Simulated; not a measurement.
We consider rock-salt BaSe, described by HSE06 (plane waves, PAW).

Numerical settings: plane-wave cutoff 460 eV, 8×8×8 k mesh, Fermi–Dirac smearing 0.01 eV, scalar-relativistic PAW data made under PBE.

Response to compression and expansion:

| V (Å³/atom) | P (GPa) | direct gap at Γ (eV) | smallest gap on the k mesh (eV) |
|---|---|---|---|
| 34.625 | 2.27 | 4.211 | 2.734 |
| 35.276 | 1.42 | 4.120 | 2.768 |
| 36.448 | 0.07 | 3.964 | 2.823 |
| 37.359 | -0.83 | 3.849 | 2.860 |
| 38.270 | -1.61 | 3.740 | 2.893 |

The fundamental gap (2.83 eV at the equilibrium volume, on the SCF mesh) lies elsewhere than Γ–Γ.

Measured, for comparison: band gap 3.42 eV (2 K, zero-point motion not removed, indirect Γ–X, single crystal, as cited; as tabulated in Sobolev et al. (2017), doi:10.1007/s10812-017-0427-1).

Spin–orbit coupling is not included.
